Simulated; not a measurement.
# CH3+ (triplet): the correlation ladder at distance C1–H3 = 3.603 Å, cc-pVDZ

How much of the correlation energy of CH3+ (triplet) does each wave-function method recover here?

Method: cc-pVDZ, core rule «outside noble gas», up to 1 orbitals frozen; program: unnamed code, Gaussian basis.

The runs, in order: UHF; CCSD(T) on ROHF; CCSD(T) on UHF; BCCD(T) on ROHF; CISD; CCSDT(Q) on ROHF; CCSDT(Q) on UHF; CASSCF and MRCISD+Q, 4 electrons in 4 orbitals; CASSCF and NEVPT2, 4 electrons in 4 orbitals; CASSCF and MRCISD+Q, 6 electrons in 7 orbitals; CASSCF and NEVPT2, 6 electrons in 7 orbitals; Full CI.

14 further runs of the same task are left out: 11 that didn't finish, 3 set aside as unsound or not needed.

**1. What is computed**

The geometry derives from a PBE0/def2-TZVP stationary point (not a proven minimum). One bond is set to the value named and the two fragments are kept rigid.

4 atoms, charge 1, spin multiplicity 3.

Atoms are counted from 1 here; the program's logs count them from 0.

Bond lengths: C1–H2 1.170 Å, C1–H4 1.170 Å. Angles: H2–C1–H4 71.5°.

In the tables R marks a restricted open-shell determinant and U an unrestricted one; 'pair' is the active space of 4 electrons in 4 orbitals; 'valence' is the active space of 6 electrons in 7 orbitals; energies count from the table's Hartree-Fock row.

**2. UHF**

File in.yaml:

```yaml
crystal:
  periodic: [false, false, false]
  atoms:
    - {symbol: C, position_ang: [0.000000, 0.000000, -0.114167]}
    - {symbol: H, position_ang: [0.000000, 0.683459, -1.064202]}
    - {symbol: H, position_ang: [0.000000, 0.000000, 3.488833]}
    - {symbol: H, position_ang: [0.000000, -0.683459, -1.064202]}
basis:
  gaussian: {orbitals: cc-pVDZ}
total_charge: 1
magnetization: {spin_polarized: true, initial_magnetization: 2}
hamiltonian: {xc: hf}
output: {orbitals: {seedname: orbitals}}
```

The run is started by

```sh
$ dft run in.yaml --threads 1 --pin off --events-out ev --progress --plain --max-ram 2393MiB
```

What it wrote:

```text
Functional definition: HF
  name "HF"
  cite "Fock, Z. Phys. 61, 126 (1930) doi:10.1007/BF01340294"
  parent pbe
  exchange = exact_x
  correlation = 0
261 factors; integrals over basis functions are off by at most 1.9e-3 eV
mean field evaluation 1: about -1055.3565 eV, gradient 1.6e1 eV
mean field evaluation 2: about -1055.3571 eV, gradient 1.6e1 eV
mean field evaluation 4: about -1060.0254 eV, gradient 7.7e0 eV
mean field evaluation 8: about -1060.4712 eV, gradient 1.6e-1 eV
mean field evaluation 16: about -1057.0747 eV, gradient 2.7e-2 eV
mean field evaluation 32: about -1060.2948 eV, gradient 1.2e0 eV
mean field evaluation 64: about -1059.3881 eV, gradient 6.5e0 eV
mean field evaluation 96: about -1060.0263 eV, gradient 7.7e0 eV
mean field -1060.47213934 eV, -38.9716323069 hartree, gradient 2.5e-5 eV, S^2 2.008258; 3 other end points of the search recorded, 0 dependent functions left out
reference -1060.47213934 eV, -38.9716323069 hartree; 5, 3 occupied and 24, 26 virtual orbitals, 261 factors
Total energy: -1060.47213934 eV, -38.9716323069 hartree
```

Wall time 6.5 s (1 thread of Intel Xeon Platinum 8488C, shared host).

From the report: ⟨S²⟩ of the determinant 2.008 (pure triplet: 2.00).

**3. CCSD(T) on ROHF**

in.yaml: that of step 2 with these lines changed.

```diff
@@ -10,4 +10,4 @@
 total_charge: 1
-magnetization: {spin_polarized: true, initial_magnetization: 2}
-hamiltonian: {xc: hf}
-output: {orbitals: {seedname: orbitals}}
+magnetization: {spin_polarized: false, initial_magnetization: 2}
+correlation: {method: ccsd_t, electrons: outside_noble_gas}
+output: {forces: true}
```

The command is unchanged.

What it wrote:

```text
Functional definition: HF
  name "HF"
  cite "Fock, Z. Phys. 61, 126 (1930) doi:10.1007/BF01340294"
  parent pbe
  exchange = exact_x
  correlation = 0
261 factors; integrals over basis functions are off by at most 1.9e-3 eV
mean field evaluation 1: about -1055.3978 eV, gradient 1.9e1 eV
mean field evaluation 2: about -1055.3983 eV, gradient 1.9e1 eV
mean field evaluation 4: about -1059.9931 eV, gradient 9.7e0 eV
mean field evaluation 8: about -1060.4034 eV, gradient 4.9e-2 eV
mean field evaluation 16: about -1060.4021 eV, gradient 5.2e-1 eV
mean field evaluation 32: about -1056.9415 eV, gradient 2.6e0 eV
mean field evaluation 64: about -1058.8362 eV, gradient 2.2e-4 eV
mean field evaluation 96: about -1058.8362 eV, gradient 1.8e-2 eV
mean field evaluation 128: about -1056.9418 eV, gradient 1.1e-2 eV
mean field evaluation 160: about -1056.5252 eV, gradient 9.8e-1 eV
mean field evaluation 192: about -1056.2009 eV, gradient 5.3e0 eV
mean field -1060.40344072 eV, -38.9691076794 hartree, gradient 2.7e-6 eV, S^2 2.000000; 4 other end points of the search recorded, 0 dependent functions left out
mean field evaluation 224: about -1059.4742 eV, gradient 4.8e0 eV
mean field evaluation 256: about -1058.5672 eV, gradient 1.3e-2 eV
determinant -1060.40344072 eV, -38.9691076794 hartree, with singles and doubles -1063.33429818 eV, -39.0768147042 hartree
determinant -1058.83623541 eV, -38.9115139464 hartree, with singles and doubles -1062.07223750 eV, -39.0304348298 hartree
determinant -1056.94173491 eV, -38.8418923370 hartree, with singles and doubles -1060.38838344 eV, -38.9685543344 hartree
1 core orbitals not correlated: weight in the atoms' cores, before any rotation towards them, 1.000 or more for the frozen orbitals, at most 0.000 for the correlated occupied ones
reference -1060.40344072 eV, -38.9691076794 hartree; 4, 2 occupied and 24, 26 virtual orbitals, 261 factors
second order -2.25341803 eV of doubles, -0.04019922 eV of singles
cycle   1  -2.91275306 eV  change   -1.2e-1 eV  update   1.3e-2
cycle   2  -2.91868151 eV  change   -5.9e-3 eV  update   3.5e-3
cycle   3  -2.92113420 eV  change   -2.5e-3 eV  update   1.1e-3
cycle   4  -2.92190983 eV  change   -7.8e-4 eV  update   4.3e-4
cycle   5  -2.92209455 eV  change   -1.8e-4 eV  update   1.6e-4
cycle   6  -2.92212401 eV  change   -2.9e-5 eV  update   4.6e-5
cycle   7  -2.92211390 eV  change    1.0e-5 eV  update   1.5e-5
cycle   8  -2.92210612 eV  change    7.8e-6 eV  update   5.4e-6
cycle   9  -2.92210399 eV  change    2.1e-6 eV  update   1.9e-6
cycle  10  -2.92210375 eV  change    2.4e-7 eV  update   6.3e-7
perturbative correction -0.05207977 eV, -0.0019138963 hartree
the calculation of the forces begins
Total energy: -1063.37762425 eV, -39.0784069079 hartree
Atom 0 at     0.000000     0.000000    -0.114167 Å, force    -0.000000     0.000000    -5.556955 eV/Å
Atom 1 at     0.000000     0.683459    -1.064202 Å, force     0.000000     3.076505     2.774694 eV/Å
Atom 2 at     0.000000     0.000000     3.488833 Å, force     0.000000    -0.000000     0.007568 eV/Å
Atom 3 at     0.000000    -0.683459    -1.064202 Å, force    -0.000000    -3.076505     2.774694 eV/Å
Dipole moment:     0.000000    -0.000000    -0.617582 e Å
```

It took 6 s on 1 thread of Intel Xeon Platinum 8488C, shared host.

From the report: correlation -2.9742 eV; T1 0.015; largest double amplitude 0.06.

**4. CCSD(T) on UHF**

in.yaml: that of step 3 with these lines changed.

```diff
@@ -10,3 +10,3 @@
 total_charge: 1
-magnetization: {spin_polarized: false, initial_magnetization: 2}
+magnetization: {spin_polarized: true, initial_magnetization: 2}
 correlation: {method: ccsd_t, electrons: outside_noble_gas}
```

The command is unchanged.

What it wrote:

```text
Functional definition: HF
  name "HF"
  cite "Fock, Z. Phys. 61, 126 (1930) doi:10.1007/BF01340294"
  parent pbe
  exchange = exact_x
  correlation = 0
261 factors; integrals over basis functions are off by at most 1.9e-3 eV
mean field evaluation 1: about -1055.3565 eV, gradient 1.6e1 eV
mean field evaluation 2: about -1055.3571 eV, gradient 1.6e1 eV
mean field evaluation 4: about -1060.0254 eV, gradient 7.7e0 eV
mean field evaluation 8: about -1060.4712 eV, gradient 1.6e-1 eV
mean field evaluation 16: about -1060.4622 eV, gradient 8.3e-1 eV
mean field evaluation 32: about -1059.8949 eV, gradient 1.0e-3 eV
mean field evaluation 64: about -1059.8912 eV, gradient 6.6e-1 eV
mean field evaluation 96: about -1060.4568 eV, gradient 7.4e-1 eV
mean field evaluation 128: about -1057.9348 eV, gradient 1.4e0 eV
mean field evaluation 160: about -1060.4668 eV, gradient 4.1e-1 eV
mean field evaluation 192: about -1058.5671 eV, gradient 3.9e-2 eV
mean field evaluation 224: about -1056.8057 eV, gradient 6.6e-2 eV
mean field evaluation 256: about -1060.4680 eV, gradient 3.8e-1 eV
mean field evaluation 288: about -1058.9406 eV, gradient 6.7e-2 eV
mean field evaluation 320: about -1057.9767 eV, gradient 4.9e-4 eV
mean field evaluation 352: about -1059.8909 eV, gradient 4.4e-1 eV
mean field evaluation 384: about -1057.6050 eV, gradient 7.0e-2 eV
mean field evaluation 416: about -1057.0747 eV, gradient 3.3e-4 eV
mean field evaluation 448: about -1059.8950 eV, gradient 3.5e-4 eV
mean field evaluation 480: about -1059.3435 eV, gradient 2.6e-1 eV
mean field evaluation 512: about -1058.9406 eV, gradient 6.1e-4 eV
mean field evaluation 544: about -1057.0747 eV, gradient 3.4e-3 eV
mean field evaluation 576: about -1059.8950 eV, gradient 1.1e-6 eV
mean field -1060.47213934 eV, -38.9716323069 hartree, gradient 9.2e-7 eV, S^2 2.008258; 15 other end points of the search recorded, 0 dependent functions left out
determinant -1060.47213934 eV, -38.9716323069 hartree, with singles and doubles -1063.33847531 eV, -39.0769682109 hartree
determinant -1059.89499371 eV, -38.9504225961 hartree, with singles and doubles -1062.13146850 eV, -39.0326115287 hartree
determinant -1059.34692812 eV, -38.9302815574 hartree, with singles and doubles -1061.99509605 eV, -39.0275999336 hartree
determinant -1058.94064409 eV, -38.9153508945 hartree, with singles and doubles -1062.06919467 eV, -39.0303230076 hartree
determinant -1058.56717726 eV, -38.9016262416 hartree, with singles and doubles -1061.29245525 eV, -39.0017783605 hartree
determinant -1057.97666703 eV, -38.8799253911 hartree, with singles and doubles -1061.13202913 eV, -38.9958828095 hartree
determinant -1057.60511120 eV, -38.8662709660 hartree, with singles and doubles -1061.30071141 eV, -39.0020817690 hartree
determinant -1057.07466460 eV, -38.8467774132 hartree, with singles and doubles -1060.39436518 eV, -38.9687741594 hartree
1 core orbitals not correlated: weight in the atoms' cores, before any rotation towards them, 1.000 or more for the frozen orbitals, at most 0.000 for the correlated occupied ones
reference -1060.47213934 eV, -38.9716323069 hartree; 4, 2 occupied and 24, 26 virtual orbitals, 261 factors
second order -2.22541384 eV of doubles, -0.00000000 eV of singles
cycle   1  -2.84858544 eV  change   -1.1e-1 eV  update   1.2e-2
cycle   2  -2.85234925 eV  change   -3.8e-3 eV  update   2.8e-3
cycle   3  -2.85386538 eV  change   -1.5e-3 eV  update   8.1e-4
cycle   4  -2.85434374 eV  change   -4.8e-4 eV  update   2.8e-4
cycle   5  -2.85447736 eV  change   -1.3e-4 eV  update   9.7e-5
cycle   6  -2.85453482 eV  change   -5.7e-5 eV  update   2.9e-5
cycle   7  -2.85454782 eV  change   -1.3e-5 eV  update   8.6e-6
cycle   8  -2.85454951 eV  change   -1.7e-6 eV  update   3.4e-6
cycle   9  -2.85454937 eV  change    1.4e-7 eV  update   1.6e-6
cycle  10  -2.85454918 eV  change    1.9e-7 eV  update   7.8e-7
cycle  11  -2.85454894 eV  change    2.4e-7 eV  update   4.4e-7
perturbative correction -0.05091382 eV, -0.0018710485 hartree
the calculation of the forces begins
Total energy: -1063.37760211 eV, -39.0784060942 hartree
Atom 0 at     0.000000     0.000000    -0.114167 Å, force    -0.000001     0.000000    -5.557428 eV/Å
Atom 1 at     0.000000     0.683459    -1.064202 Å, force     0.000000     3.076926     2.774928 eV/Å
Atom 2 at     0.000000     0.000000     3.488833 Å, force     0.000000     0.000000     0.007573 eV/Å
Atom 3 at     0.000000    -0.683459    -1.064202 Å, force     0.000000    -3.076926     2.774928 eV/Å
Dipole moment:     0.000000     0.000000    -0.617639 e Å
```

Run time: 1.4 s. Hardware: 1 thread of Intel Xeon Platinum 8488C, shared host.

From the report: ⟨S²⟩ of the determinant 2.008 (pure triplet: 2.00); correlation -2.9055 eV; T1 0.011; largest double amplitude 0.06.

**5. BCCD(T) on ROHF**

in.yaml: that of step 4 with these lines changed.

```diff
@@ -10,4 +10,3 @@
 total_charge: 1
-magnetization: {spin_polarized: true, initial_magnetization: 2}
-correlation: {method: ccsd_t, electrons: outside_noble_gas}
-output: {forces: true}
+magnetization: {spin_polarized: false, initial_magnetization: 2}
+correlation: {method: bccd_t, electrons: outside_noble_gas}
```

The command is unchanged.

What it wrote:

```text
Functional definition: HF
  name "HF"
  cite "Fock, Z. Phys. 61, 126 (1930) doi:10.1007/BF01340294"
  parent pbe
  exchange = exact_x
  correlation = 0
261 factors; integrals over basis functions are off by at most 1.9e-3 eV
mean field evaluation 1: about -1055.3978 eV, gradient 1.9e1 eV
mean field evaluation 2: about -1055.3983 eV, gradient 1.9e1 eV
mean field evaluation 4: about -1059.9931 eV, gradient 9.7e0 eV
mean field evaluation 8: about -1060.4034 eV, gradient 4.9e-2 eV
mean field evaluation 16: about -1060.4021 eV, gradient 5.2e-1 eV
mean field evaluation 32: about -1056.9415 eV, gradient 2.6e0 eV
mean field evaluation 64: about -1058.8362 eV, gradient 2.2e-4 eV
mean field evaluation 96: about -1058.8362 eV, gradient 1.8e-2 eV
mean field evaluation 128: about -1056.9418 eV, gradient 1.1e-2 eV
mean field evaluation 160: about -1056.5252 eV, gradient 9.8e-1 eV
mean field evaluation 192: about -1056.2009 eV, gradient 5.3e0 eV
mean field -1060.40344072 eV, -38.9691076794 hartree, gradient 2.7e-6 eV, S^2 2.000000; 4 other end points of the search recorded, 0 dependent functions left out
mean field evaluation 224: about -1059.4742 eV, gradient 4.8e0 eV
mean field evaluation 256: about -1058.5672 eV, gradient 1.3e-2 eV
determinant -1060.40344072 eV, -38.9691076794 hartree, with singles and doubles -1063.33429818 eV, -39.0768147042 hartree
determinant -1058.83623541 eV, -38.9115139464 hartree, with singles and doubles -1062.07223750 eV, -39.0304348298 hartree
determinant -1056.94173491 eV, -38.8418923370 hartree, with singles and doubles -1060.38838344 eV, -38.9685543344 hartree
1 core orbitals not correlated: weight in the atoms' cores, before any rotation towards them, 1.000 or more for the frozen orbitals, at most 0.000 for the correlated occupied ones
reference -1060.40344072 eV, -38.9691076794 hartree; 4, 2 occupied and 24, 26 virtual orbitals, 261 factors
second order -2.25341803 eV of doubles, -0.04019922 eV of singles
cycle   1  -2.91525658 eV  change   -1.2e-1 eV  update   1.3e-2
cycle   2  -2.91958211 eV  change   -4.3e-3 eV  update   3.5e-3
cycle   3  -2.92143317 eV  change   -1.9e-3 eV  update   1.2e-3
cycle   4  -2.92213957 eV  change   -7.1e-4 eV  update   4.7e-4
cycle   5  -2.92228660 eV  change   -1.5e-4 eV  update   1.8e-4
cycle   6  -2.92232300 eV  change   -3.6e-5 eV  update   5.9e-5
cycle   7  -2.92231917 eV  change    3.8e-6 eV  update   1.8e-5
cycle   8  -2.92231091 eV  change    8.3e-6 eV  update   5.8e-6
cycle   9  -2.92230873 eV  change    2.2e-6 eV  update   1.9e-6
perturbative correction -0.05194302 eV, -0.0019088707 hartree
Total energy: -1063.37769248 eV, -39.0784094152 hartree
```

Run time: 0.81 s. Hardware: 1 thread of Intel Xeon Platinum 8488C, shared host.

From the report: correlation -2.9743 eV; largest double amplitude 0.06.

**6. CISD**

in.yaml: that of step 5 with these lines changed.

```diff
@@ -11,2 +11,2 @@
 magnetization: {spin_polarized: false, initial_magnetization: 2}
-correlation: {method: bccd_t, electrons: outside_noble_gas}
+correlation: {active_space: {ras: {orbitals: [2, 2, 24], electrons: 6, max_holes: 2, max_particles: 2}, fixed_orbitals: true}}
```

The command is unchanged.

What it wrote:

```text
Functional definition: HF
  name "HF"
  cite "Fock, Z. Phys. 61, 126 (1930) doi:10.1007/BF01340294"
  parent pbe
  exchange = exact_x
  correlation = 0
261 factors; integrals over basis functions are off by at most 1.9e-3 eV
mean field evaluation 1: about -1055.3978 eV, gradient 1.9e1 eV
mean field evaluation 2: about -1055.3983 eV, gradient 1.9e1 eV
mean field evaluation 4: about -1059.9931 eV, gradient 9.7e0 eV
mean field evaluation 8: about -1060.4034 eV, gradient 4.9e-2 eV
mean field evaluation 16: about -1056.9418 eV, gradient 1.1e-2 eV
mean field evaluation 32: about -1058.8346 eV, gradient 4.3e-1 eV
mean field -1060.40344072 eV, -38.9691076794 hartree, gradient 2.7e-6 eV, S^2 2.000000; 4 other end points of the search recorded, 0 dependent functions left out
reference -1060.40344072 eV, -38.9691076794 hartree; 5, 3 occupied and 24, 26 virtual orbitals, 261 factors
state -1063.26730015 eV, -39.0743525719 hartree
Total energy: -1063.26730015 eV, -39.0743525719 hartree
```

It took 0.51 s on 1 thread of Intel Xeon Platinum 8488C, shared host.

From the report: 6,834 determinants.

**7. CCSDT(Q) on ROHF**

in.yaml: that of step 6 with these lines changed.

```diff
@@ -11,2 +11,2 @@
 magnetization: {spin_polarized: false, initial_magnetization: 2}
-correlation: {active_space: {ras: {orbitals: [2, 2, 24], electrons: 6, max_holes: 2, max_particles: 2}, fixed_orbitals: true}}
+correlation: {method: ccsdt_q, electrons: outside_noble_gas}
```

The command is unchanged.

What it wrote:

```text
Functional definition: HF
  name "HF"
  cite "Fock, Z. Phys. 61, 126 (1930) doi:10.1007/BF01340294"
  parent pbe
  exchange = exact_x
  correlation = 0
496 factors; integrals over basis functions are off by at most 1.8e-7 eV
mean field evaluation 1: about -1055.3978 eV, gradient 1.9e1 eV
mean field evaluation 2: about -1055.3983 eV, gradient 1.9e1 eV
mean field evaluation 4: about -1059.9931 eV, gradient 9.7e0 eV
mean field evaluation 8: about -1060.4034 eV, gradient 4.9e-2 eV
mean field evaluation 16: about -1060.4021 eV, gradient 5.2e-1 eV
mean field evaluation 32: about -1056.9414 eV, gradient 2.6e0 eV
mean field evaluation 64: about -1058.8362 eV, gradient 1.4e-5 eV
mean field evaluation 96: about -1058.8361 eV, gradient 1.0e-1 eV
mean field evaluation 128: about -1054.1897 eV, gradient 1.4e-3 eV
mean field evaluation 160: about -1056.5386 eV, gradient 6.5e-1 eV
mean field evaluation 192: about -1056.1784 eV, gradient 1.8e0 eV
mean field -1060.40345224 eV, -38.9691081024 hartree, gradient 2.7e-6 eV, S^2 2.000000; 4 other end points of the search recorded, 0 dependent functions left out
mean field evaluation 224: about -1060.2157 eV, gradient 2.3e0 eV
mean field evaluation 256: about -1060.4710 eV, gradient 1.9e-1 eV
determinant -1060.40345224 eV, -38.9691081024 hartree, with singles and doubles -1063.33431569 eV, -39.0768153476 hartree
determinant -1058.83624455 eV, -38.9115142821 hartree, with singles and doubles -1062.07225834 eV, -39.0304355956 hartree
determinant -1056.94174115 eV, -38.8418925664 hartree, with singles and doubles -1060.38838099 eV, -38.9685542442 hartree
1 core orbitals not correlated: weight in the atoms' cores, before any rotation towards them, 1.000 or more for the frozen orbitals, at most 0.000 for the correlated occupied ones
reference -1060.40345224 eV, -38.9691081024 hartree; 4, 2 occupied and 24, 26 virtual orbitals, 496 factors
second order -2.25343077 eV of doubles, -0.04019953 eV of singles
cycle   1  -2.73201262 eV  change   -4.4e-1 eV  update   4.8e-2
cycle   2  -2.97035490 eV  change   -2.4e-1 eV  update   2.2e-2
cycle   3  -2.98374657 eV  change   -1.3e-2 eV  update   7.1e-3
cycle   4  -2.98821154 eV  change   -4.5e-3 eV  update   2.8e-3
cycle   5  -2.98847995 eV  change   -2.7e-4 eV  update   1.1e-3
cycle   6  -2.98871576 eV  change   -2.4e-4 eV  update   3.9e-4
cycle   7  -2.98892400 eV  change   -2.1e-4 eV  update   1.6e-4
cycle   8  -2.98876657 eV  change    1.6e-4 eV  update   7.2e-5
cycle   9  -2.98877422 eV  change   -7.7e-6 eV  update   2.4e-5
cycle  10  -2.98879187 eV  change   -1.8e-5 eV  update   6.9e-6
cycle  11  -2.98879000 eV  change    1.9e-6 eV  update   2.1e-6
cycle  12  -2.98878849 eV  change    1.5e-6 eV  update   8.0e-7
cycle  13  -2.98878803 eV  change    4.6e-7 eV  update   3.0e-7
perturbative correction -0.00174615 eV, -0.0000641700 hartree
Total energy: -1063.39398642 eV, -39.0790082067 hartree
```

Run time: 2.8 s. Hardware: 1 thread of Intel Xeon Platinum 8488C, shared host.

From the report: correlation -2.9905 eV; T1 0.015; largest double amplitude 0.06.

[end of part 1 of 2]
